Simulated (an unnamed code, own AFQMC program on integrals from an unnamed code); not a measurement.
# B₂ (triplet): quantum Monte Carlo beside coupled cluster at distance B1–B2 = 1.891 Å, cc-pVDZ

Aim: compute B₂ (triplet) with auxiliary-field quantum Monte Carlo on the same integrals as coupled cluster, and set the energies side by side.

Method: cc-pVDZ, frozen cores; program: unnamed code, Gaussian basis, and an in-house AFQMC program on its integrals; all values are calculated.

The runs, in order: Full CI; PBE (unrestricted); r2SCAN (unrestricted); PBE0 (unrestricted); B3LYP (unrestricted); CCSD(T) on UHF; wB97M-V (unrestricted); B2PLYP (unrestricted); Full CI in the symmetry of the determinant; Full CI; Full CI (quintet); CCSDT(Q) on UHF; CCSDTQ on UHF; Phaseless AFQMC, CISD trial on UHF; Phaseless AFQMC, CID trial on UHF; Phaseless AFQMC, CID trial on UHF.

4 further runs of the same task are left out: 4 that didn't finish.

## (1) The geometry

The geometry derives from a PBE0/def2-TZVP stationary point (not a proven minimum). One bond is set to the value named and the two fragments are kept rigid.

2 atoms, charge 0, spin multiplicity 3.

Atoms are counted from 1 here; the program's logs count them from 0.

Bond lengths: B1–B2 1.891 Å.

## (2) Full CI

Input file in.yaml:

```yaml
crystal:
  periodic: [false, false, false]
  atoms:
    - {symbol: B, position_ang: [0.000000, 0.000000, 0.000000]}
    - {symbol: B, position_ang: [0.000000, 0.000000, 1.891000]}
basis:
  gaussian: {orbitals: cc-pVDZ}
magnetization: {spin_polarized: false, initial_magnetization: 2}
correlation: {method: fci, electrons: outside_noble_gas}
```

Run with:

```sh
dft run in.yaml --threads 1 --pin off --events-out ev --progress --plain --max-ram 16896MiB --backend cuda --devices 0, --max-vram 18GiB
```

Log, cut to the lines that bear on the results:

```text
Functional definition: HF
  name "HF"
  cite "Fock, Z. Phys. 61, 126 (1930) doi:10.1007/BF01340294"
  parent pbe
[...]
492 factors; integrals over basis functions are off by at most 7.8e-8 eV
[...]
mean field -1336.17994982 eV, -49.1037074606 hartree, gradient 3.0e-6 eV, S^2 2.000000; 15 other end points of the search recorded, 0 dependent functions left out
[...]
determinant -1336.09793285 eV, -49.1006933926 hartree, with singles and doubles -1340.11229845 eV, -49.2482186074 hartree
determinant -1335.30784233 eV, -49.0716581013 hartree, with singles and doubles -1339.89835211 eV, -49.2403562243 hartree
determinant -1336.09793285 eV, -49.1006933926 hartree, with singles and doubles -1340.11194836 eV, -49.2482057416 hartree
determinant -1335.30784233 eV, -49.0716581013 hartree, with singles and doubles -1339.89860611 eV, -49.2403655587 hartree
unrestricted determinant -1336.52958241 eV, -49.1165562212 hartree, S^2 2.5490
2 core orbitals not correlated: weight in the atoms' cores, before any rotation towards them, 1.000 or more for the frozen orbitals, at most 0.000 for the correlated occupied ones
reference -1336.09793285 eV, -49.1006933926 hartree; 4, 2 occupied and 22, 24 virtual orbitals, 492 factors
state -1340.37720893 eV, -49.2579538879 hartree
Total energy: -1340.37720893 eV, -49.2579538879 hartree
```

Wall time 4.8 s (1 × NVIDIA H100 80GB HBM3 with 1 thread of AMD EPYC 7R13 (Zen 3), shared host); peak host memory 1.5 GiB.

From the report: 844,672 determinants, symmetry B1g.

## (3) PBE (unrestricted)

Input file in.yaml:

```yaml
crystal:
  periodic: [false, false, false]
  atoms:
    - {symbol: B, position_ang: [0.000000, 0.000000, 0.000000]}
    - {symbol: B, position_ang: [0.000000, 0.000000, 1.891000]}
basis:
  gaussian: {orbitals: cc-pVDZ}
magnetization: {spin_polarized: true, initial_magnetization: 2}
hamiltonian: {xc: {name: PBE}}
output: {orbitals: {seedname: orbitals}}
```

Run with:

```sh
dft run in.yaml --threads 1 --pin off --events-out ev --progress --plain --max-ram 5632MiB --backend cpu
```

Log:

```text
Functional definition: PBE
  name "PBE"
  cite "Perdew, Burke & Ernzerhof, Phys. Rev. Lett. 77, 3865 (1996) doi:10.1103/PhysRevLett.77.3865"
  parent pbe
  parameter kappa = 0.804
  parameter beta = 0.06672455060314922
  exchange = pbe_x(kappa = kappa, mu = beta*pi^2/3)
  correlation = pbe_c(beta = beta)
308 factors; their error is unknown
mean field evaluation 1: about -1341.8122 eV, gradient 4.3e0 eV
mean field evaluation 2: about -1341.9647 eV, gradient 2.2e0 eV
mean field evaluation 4: about -1342.0191 eV, gradient 7.0e-2 eV
mean field evaluation 8: about -1341.9908 eV, gradient 1.1e-3 eV
mean field evaluation 16: about -1342.0045 eV, gradient 3.7e-1 eV
mean field evaluation 32: about -1342.0566 eV, gradient 8.4e-6 eV
mean field evaluation 64: about -1339.3264 eV, gradient 2.1e0 eV
mean field evaluation 96: about -1341.5699 eV, gradient 3.0e0 eV
mean field -1342.05664207 eV, -49.3196719173 hartree, gradient 7.2e-6 eV, S^2 2.015844; 10 other end points of the search recorded, 0 dependent functions left out
reference -1342.05666889 eV, -49.3196729032 hartree; 6, 4 occupied and 22, 24 virtual orbitals, 308 factors
Total energy: -1342.05666889 eV, -49.3196729032 hartree
```

Run time: 1.6 s. Hardware: 1 thread of AMD EPYC 7R13 (Zen 3), shared host; peak memory 1.5 GiB.

From the report: ⟨S²⟩ of the determinant 2.016 (pure triplet: 2.00).

## (4) r2SCAN (unrestricted)

Edit in.yaml of step 3 so:

```diff
@@ -8,3 +8,2 @@
 magnetization: {spin_polarized: true, initial_magnetization: 2}
-hamiltonian: {xc: {name: PBE}}
-output: {orbitals: {seedname: orbitals}}
+hamiltonian: {xc: {name: r2SCAN}}
```

Same command.

Log, cut to the lines that bear on the results:

```text
Functional definition: r2SCAN
  name "r2SCAN"
  cite "Furness, Kaplan, Ning, Perdew & Sun, J. Phys. Chem. Lett. 11, 8208 (2020) doi:10.1021/acs.jpclett.0c02405"
  cite "Furness, Kaplan, Ning, Perdew & Sun, J. Phys. Chem. Lett. 11, 9248 (2020) doi:10.1021/acs.jpclett.0c03077"
  parent r2scan
[...]
308 factors; their error is unknown
[...]
mean field -1343.37306612 eV, -49.3680496088 hartree, gradient 7.7e-6 eV, S^2 2.337458; 14 other end points of the search recorded, 0 dependent functions left out
reference -1343.37307525 eV, -49.3680499446 hartree; 6, 4 occupied and 22, 24 virtual orbitals, 308 factors
Total energy: -1343.37307525 eV, -49.3680499446 hartree
```

Run time: 5.5 s. Hardware: 1 thread of AMD EPYC 7R13 (Zen 3), shared host; peak memory 1.5 GiB.

From the report: ⟨S²⟩ of the determinant 2.337 (pure triplet: 2.00).

## (5) PBE0 (unrestricted)

Edit in.yaml of step 4 so:

```diff
@@ -8,2 +8,3 @@
 magnetization: {spin_polarized: true, initial_magnetization: 2}
-hamiltonian: {xc: {name: r2SCAN}}
+hamiltonian: {xc: {name: PBE0}}
+output: {orbitals: {seedname: orbitals}}
```

Launched as before.

Log:

```text
Functional definition: PBE0
  name "PBE0"
  cite "Adamo & Barone, J. Chem. Phys. 110, 6158 (1999) doi:10.1063/1.478522"
  cite "Perdew, Burke & Ernzerhof, Phys. Rev. Lett. 77, 3865 (1996) doi:10.1103/PhysRevLett.77.3865"
  parent pbe
  parameter a = 0.25
  parameter kappa = 0.804
  parameter beta = 0.06672455060314922
  exchange = (1 - a)*pbe_x(kappa = kappa, mu = beta*pi^2/3) + a*exact_x
  correlation = pbe_c(beta = beta)
266 factors; integrals over basis functions are off by at most 1.0e-3 eV
mean field evaluation 1: about -1342.0746 eV, gradient 3.3e0 eV
mean field evaluation 2: about -1342.1988 eV, gradient 8.7e-1 eV
mean field evaluation 4: about -1342.2099 eV, gradient 5.1e-2 eV
mean field evaluation 8: about -1342.2090 eV, gradient 8.1e-4 eV
mean field evaluation 16: about -1342.0813 eV, gradient 2.0e0 eV
mean field -1342.20903186 eV, -49.3252721390 hartree, gradient 2.2e-6 eV, S^2 2.006588; 3 other end points of the search recorded, 0 dependent functions left out
reference -1342.20905110 eV, -49.3252728461 hartree; 6, 4 occupied and 22, 24 virtual orbitals, 266 factors
Total energy: -1342.20905110 eV, -49.3252728461 hartree
```

Wall time 0.64 s (1 thread of AMD EPYC 7R13 (Zen 3), shared host); peak memory 1.5 GiB.

From the report: ⟨S²⟩ of the determinant 2.007 (pure triplet: 2.00).

## (6) B3LYP (unrestricted)

Edit in.yaml of step 5 so:

```diff
@@ -8,3 +8,2 @@
 magnetization: {spin_polarized: true, initial_magnetization: 2}
-hamiltonian: {xc: {name: PBE0}}
-output: {orbitals: {seedname: orbitals}}
+hamiltonian: {xc: {name: B3LYP}}
```

The command is unchanged.

Log, cut to the lines that bear on the results:

```text
Functional definition: B3LYP
  name "B3LYP"
  cite "Stephens, Devlin, Chabalowski & Frisch, J. Phys. Chem. 98, 11623 (1994) doi:10.1021/j100096a001"
  cite "Becke, Phys. Rev. A 38, 3098 (1988) doi:10.1103/PhysRevA.38.3098"
  cite "Lee, Yang & Parr, Phys. Rev. B 37, 785 (1988) doi:10.1103/PhysRevB.37.785"
  cite "Vosko, Wilk & Nusair, Can. J. Phys. 58, 1200 (1980) doi:10.1139/p80-159"
[...]
266 factors; integrals over basis functions are off by at most 1.0e-3 eV
[...]
mean field -1344.49043533 eV, -49.4091121702 hartree, gradient 3.6e-6 eV, S^2 2.005443; 2 other end points of the search recorded, 0 dependent functions left out
reference -1344.49059887 eV, -49.4091181801 hartree; 6, 4 occupied and 22, 24 virtual orbitals, 266 factors
Total energy: -1344.49059887 eV, -49.4091181801 hartree
```

It took 0.37 s on 1 thread of AMD EPYC 7R13 (Zen 3), shared host; peak memory 1.5 GiB.

From the report: ⟨S²⟩ of the determinant 2.005 (pure triplet: 2.00).

## (7) CCSD(T) on UHF

Edit in.yaml of step 6 so:

```diff
@@ -8,2 +8,2 @@
 magnetization: {spin_polarized: true, initial_magnetization: 2}
-hamiltonian: {xc: {name: B3LYP}}
+correlation: {method: ccsd_t, electrons: outside_noble_gas, hamiltonian_folder: ham}
```

Run with:

```sh
dft run in.yaml --threads 1 --pin off --events-out ev --progress --plain --max-ram 16896MiB --backend cuda --devices 0, --max-vram 18GiB
```

Log, cut to the lines that bear on the results:

```text
Functional definition: HF
  name "HF"
  cite "Fock, Z. Phys. 61, 126 (1930) doi:10.1007/BF01340294"
  parent pbe
[...]
266 factors; integrals over basis functions are off by at most 1.0e-3 eV
[...]
mean field -1336.52957727 eV, -49.1165560326 hartree, gradient 6.3e-6 eV, S^2 2.548980; 30 other end points of the search recorded, 0 dependent functions left out
determinant -1336.52957727 eV, -49.1165560326 hartree, with singles and doubles -1339.93562122 eV, -49.2417258389 hartree
determinant -1336.38484895 eV, -49.1112373648 hartree, with singles and doubles -1340.05368040 eV, -49.2460644337 hartree
determinant -1336.30930986 eV, -49.1084613543 hartree, with singles and doubles -1340.10583278 eV, -49.2479809982 hartree
determinant -1336.29961400 eV, -49.1081050382 hartree, with singles and doubles -1340.12500900 eV, -49.2486857113 hartree
[...]
determinant -1336.30930986 eV, -49.1084613543 hartree, with singles and doubles -1340.10859627 eV, -49.2480825547 hartree
determinant -1336.29961400 eV, -49.1081050382 hartree, with singles and doubles -1340.12460864 eV, -49.2486709986 hartree
determinant -1336.18866111 eV, -49.1040275947 hartree, with singles and doubles -1339.81254081 eV, -49.2372027173 hartree
determinant -1335.38646961 eV, -49.0745476007 hartree, with singles and doubles -1339.90292261 eV, -49.2405241870 hartree
[...]
2 core orbitals not correlated: weight in the atoms' cores, before any rotation towards them, 1.000 or more for the frozen orbitals, at most 0.000 for the correlated occupied ones
reference -1336.29961400 eV, -49.1081050382 hartree; 4, 2 occupied and 22, 24 virtual orbitals, 266 factors
second order -2.73675064 eV of doubles, -0.00000000 eV of singles
cycle   1  -3.82498906 eV  change    5.6e-6 eV  update   2.6e-6
cycle   2  -3.82498214 eV  change    6.9e-6 eV  update   1.8e-6
perturbative correction -0.18114537 eV, -0.0066569697 hartree
Total energy: -1340.30574151 eV, -49.2553275087 hartree
```

It took 9 s on 1 × NVIDIA H100 80GB HBM3 with 1 thread of AMD EPYC 7R13 (Zen 3), shared host; peak host memory 1.5 GiB.

From the report: ⟨S²⟩ of the determinant 2.030 (pure triplet: 2.00); correlation -4.0061 eV; T1 0.024; largest double amplitude 0.16.

This run also writes the integrals to the folder ham.

## (8) wB97M-V (unrestricted)

Edit in.yaml of step 7 so:

```diff
@@ -8,2 +8,3 @@
 magnetization: {spin_polarized: true, initial_magnetization: 2}
-correlation: {method: ccsd_t, electrons: outside_noble_gas, hamiltonian_folder: ham}
+hamiltonian: {xc: {name: wB97M-V}}
+output: {orbitals: {seedname: orbitals}}
```

Run with:

```sh
dft run in.yaml --threads 1 --pin off --events-out ev --progress --plain --max-ram 5632MiB --backend cpu
```

Log, cut to the lines that bear on the results:

```text
Functional definition: wB97M-V
  name "wB97M-V"
  cite "Mardirossian & Head-Gordon, J. Chem. Phys. 144, 214110 (2016) doi:10.1063/1.4952647"
  cite "Becke, J. Chem. Phys. 107, 8554 (1997) doi:10.1063/1.475007"
  cite "Vydrov & Van Voorhis, J. Chem. Phys. 133, 244103 (2010) doi:10.1063/1.3521275"
  # Of w^i u^j: cxij and so on, Table III.
[...]
  gx(w, u) = 1 - cx + cx01*u + cx10*w
  gss(w, u) = css00 + css04*u^4 + css10*w + css20*w^2 + css43*w^4*u^3
  gos(w, u) = cos00 + cos10*w + (cos20 + cos21*u)*w^2 + (cos60 + cos61*u)*w^6
[...]
      + integral(e_c_pw_mod_opposite_spin*gos(b97_w_opposite, b97_u_opposite)) + vv10(b, c)
266 factors; integrals over basis functions are off by at most 1.0e-3 eV
92 factors; integrals over basis functions are off by at most 6.3e-6 eV
[...]
mean field -1343.69090283 eV, -49.3797298927 hartree, gradient 6.6e-6 eV, S^2 2.004249; 5 other end points of the search recorded, 0 dependent functions left out
reference -1343.69093140 eV, -49.3797309426 hartree; 6, 4 occupied and 22, 24 virtual orbitals, 266 factors
Total energy: -1343.69093140 eV, -49.3797309426 hartree
```

Run time: 2 s. Hardware: 1 thread of AMD EPYC 7R13 (Zen 3), shared host; peak memory 1.5 GiB.

From the report: ⟨S²⟩ of the determinant 2.004 (pure triplet: 2.00).

## (9) B2PLYP (unrestricted)

Edit in.yaml of step 8 so:

```diff
@@ -8,3 +8,3 @@
 magnetization: {spin_polarized: true, initial_magnetization: 2}
-hamiltonian: {xc: {name: wB97M-V}}
-output: {orbitals: {seedname: orbitals}}
+hamiltonian: {xc: {name: B2PLYP}}
+correlation: {electrons: outside_noble_gas}
```

The command is unchanged.

Log, cut to the lines that bear on the results:

```text
Functional definition: B2PLYP
  name "B2PLYP"
  cite "Grimme, J. Chem. Phys. 124, 034108 (2006) doi:10.1063/1.2148954"
  cite "Becke, Phys. Rev. A 38, 3098 (1988) doi:10.1103/PhysRevA.38.3098"
  cite "Lee, Yang & Parr, Phys. Rev. B 37, 785 (1988) doi:10.1103/PhysRevB.37.785"
[...]
266 factors; integrals over basis functions are off by at most 1.0e-3 eV
[...]
mean field -1341.69017866 eV, -49.3062046356 hartree, gradient 1.4e-6 eV, S^2 2.013246; 9 other end points of the search recorded, 0 dependent functions left out
2 core orbitals not correlated: weight in the atoms' cores, before any rotation towards them, 1.000 or more for the frozen orbitals, at most 0.000 for the correlated occupied ones
reference -1341.69028337 eV, -49.3062084836 hartree; 4, 2 occupied and 22, 24 virtual orbitals, 266 factors
second order -3.74788131 eV of doubles, -0.00000000 eV of singles
Total energy: -1342.70221133 eV, -49.3433961500 hartree
```

Run time: 1.1 s. Hardware: 1 thread of AMD EPYC 7R13 (Zen 3), shared host; peak memory 1.5 GiB.

From the report: ⟨S²⟩ of the determinant 2.013 (pure triplet: 2.00).

## (10) Full CI in the symmetry of the determinant

Input file in.yaml:

```yaml
crystal:
  periodic: [false, false, false]
  atoms:
    - {symbol: B, position_ang: [0.000000, 0.000000, 0.000000]}
    - {symbol: B, position_ang: [0.000000, 0.000000, 1.891000]}
basis:
  gaussian: {orbitals: cc-pVDZ, occupation: {up: {"Ag": 3, "B1u": 2, "B2u": 1}, down: {"Ag": 2, "B1u": 2}}}
magnetization: {spin_polarized: false, initial_magnetization: 2}
correlation: {method: fci, electrons: outside_noble_gas}
```

Run with:

```sh
dft run in.yaml --threads 1 --pin off --events-out ev --progress --plain --max-ram 16896MiB --backend cuda --devices 0, --max-vram 18GiB
```

Log, cut to the lines that bear on the results:

```text
Functional definition: HF
  name "HF"
  cite "Fock, Z. Phys. 61, 126 (1930) doi:10.1007/BF01340294"
  parent pbe
[...]
492 factors; integrals over basis functions are off by at most 7.8e-8 eV
[...]
mean field -1336.09793285 eV, -49.1006933926 hartree, gradient 1.0e-6 eV, S^2 2.000000; 0 other end points of the search recorded, 0 dependent functions left out
[...]
unrestricted determinant -1336.52958241 eV, -49.1165562212 hartree, S^2 2.5490
2 core orbitals not correlated: weight in the atoms' cores, before any rotation towards them, 1.000 or more for the frozen orbitals, at most 0.000 for the correlated occupied ones
reference -1336.09793285 eV, -49.1006933926 hartree; 4, 2 occupied and 22, 24 virtual orbitals, 492 factors
state -1340.37426571 eV, -49.2578457265 hartree
Total energy: -1340.37426571 eV, -49.2578457265 hartree
```

Run time: 4.8 s. Hardware: 1 × NVIDIA H100 80GB HBM3 with 1 thread of AMD EPYC 7R13 (Zen 3), shared host; peak host memory 1.5 GiB.

From the report: 844,928 determinants, symmetry B2u.

## (11) Full CI

Input file in.yaml:

```yaml
hamiltonian:
  integrals:
    folder: ../ham
correlation: {method: fci}
```

The command is unchanged.

Log:

```text
Functional definition: HF
  name "HF"
  cite "Fock, Z. Phys. 61, 126 (1930) doi:10.1007/BF01340294"
  parent pbe
  exchange = exact_x
  correlation = 0
reference -1336.29961400 eV, -49.1081050382 hartree; 4, 2 occupied and 22, 24 virtual orbitals, 266 factors
state -1340.37718720 eV, -49.2579530893 hartree
Total energy: -1340.37718720 eV, -49.2579530893 hartree
```

Wall time 7.5 s (1 × NVIDIA H100 80GB HBM3 with 1 thread of AMD EPYC 7R13 (Zen 3), shared host); peak host memory 1.5 GiB.

From the report: 608,398 determinants.

## (12) Full CI (quintet)

Input file in.yaml:

```yaml
crystal:
  periodic: [false, false, false]
  atoms:
    - {symbol: B, position_ang: [0.000000, 0.000000, 0.000000]}
    - {symbol: B, position_ang: [0.000000, 0.000000, 1.891000]}
basis:
  gaussian: {orbitals: cc-pVDZ}
magnetization: {spin_polarized: false, initial_magnetization: 4}
correlation: {method: fci, electrons: outside_noble_gas}
```

Same command.

Log, cut to the lines that bear on the results:

```text
Functional definition: HF
  name "HF"
  cite "Fock, Z. Phys. 61, 126 (1930) doi:10.1007/BF01340294"
  parent pbe
[...]
492 factors; integrals over basis functions are off by at most 7.8e-8 eV
[...]
mean field -1336.20513183 eV, -49.1046328823 hartree, gradient 1.4e-6 eV, S^2 6.000000; 4 other end points of the search recorded, 0 dependent functions left out
[...]
2 core orbitals not correlated: weight in the atoms' cores, before any rotation towards them, 1.000 or more for the frozen orbitals, at most 0.000 for the correlated occupied ones
reference -1336.16930205 eV, -49.1033161623 hartree; 5, 1 occupied and 21, 25 virtual orbitals, 492 factors
state -1339.53320824 eV, -49.2269374347 hartree
Total energy: -1339.53320824 eV, -49.2269374347 hartree
```

Run time: 8 s. Hardware: 1 × NVIDIA H100 80GB HBM3 with 1 thread of AMD EPYC 7R13 (Zen 3), shared host; peak host memory 1.5 GiB.

From the report: 214,888 determinants, symmetry Au.

## (13) CCSDT(Q) on UHF

Input file in.yaml:

```yaml
crystal:
  periodic: [false, false, false]
  atoms:
    - {symbol: B, position_ang: [0.000000, 0.000000, 0.000000]}
    - {symbol: B, position_ang: [0.000000, 0.000000, 1.891000]}
basis:
  gaussian: {orbitals: cc-pVDZ}
magnetization: {spin_polarized: true, initial_magnetization: 2}
correlation: {method: ccsdt_q, electrons: outside_noble_gas}
```

Launched as before.

Log, cut to the lines that bear on the results:

```text
Functional definition: HF
  name "HF"
  cite "Fock, Z. Phys. 61, 126 (1930) doi:10.1007/BF01340294"
  parent pbe
[...]
492 factors; integrals over basis functions are off by at most 7.8e-8 eV
[...]
mean field -1336.52958241 eV, -49.1165562212 hartree, gradient 5.2e-6 eV, S^2 2.548982; 30 other end points of the search recorded, 0 dependent functions left out
determinant -1336.52958241 eV, -49.1165562212 hartree, with singles and doubles -1339.93562447 eV, -49.2417259583 hartree
determinant -1336.38485379 eV, -49.1112375427 hartree, with singles and doubles -1340.05368569 eV, -49.2460646280 hartree
determinant -1336.30931358 eV, -49.1084614910 hartree, with singles and doubles -1340.10583762 eV, -49.2479811763 hartree
determinant -1336.29961801 eV, -49.1081051854 hartree, with singles and doubles -1340.12501287 eV, -49.2486858537 hartree
[...]
determinant -1336.30931358 eV, -49.1084614910 hartree, with singles and doubles -1340.10860089 eV, -49.2480827244 hartree
determinant -1336.29961801 eV, -49.1081051854 hartree, with singles and doubles -1340.12461307 eV, -49.2486711612 hartree
determinant -1336.18866877 eV, -49.1040278762 hartree, with singles and doubles -1339.81254601 eV, -49.2372029084 hartree
determinant -1335.38647684 eV, -49.0745478664 hartree, with singles and doubles -1339.90292936 eV, -49.2405244352 hartree
2 core orbitals not correlated: weight in the atoms' cores, before any rotation towards them, 1.000 or more for the frozen orbitals, at most 0.000 for the correlated occupied ones
reference -1336.29961801 eV, -49.1081051854 hartree; 4, 2 occupied and 22, 24 virtual orbitals, 492 factors
second order -2.73675464 eV of doubles, -0.00000000 eV of singles
cycle   1  -3.39110944 eV  change   -6.5e-1 eV  update   9.7e-2
[...]
cycle  18  -4.06330693 eV  change    2.0e-7 eV  update   2.9e-7
perturbative correction -0.01003011 eV, -0.0003685997 hartree
Total energy: -1340.37295504 eV, -49.2577975605 hartree
```

It took 28 s on 1 × NVIDIA H100 80GB HBM3 with 1 thread of AMD EPYC 7R13 (Zen 3), shared host; peak host memory 1.5 GiB.

From the report: ⟨S²⟩ of the determinant 2.030 (pure triplet: 2.00); correlation -4.0733 eV; T1 0.025; largest double amplitude 0.19.

(Part 1 of 2 ends here.)
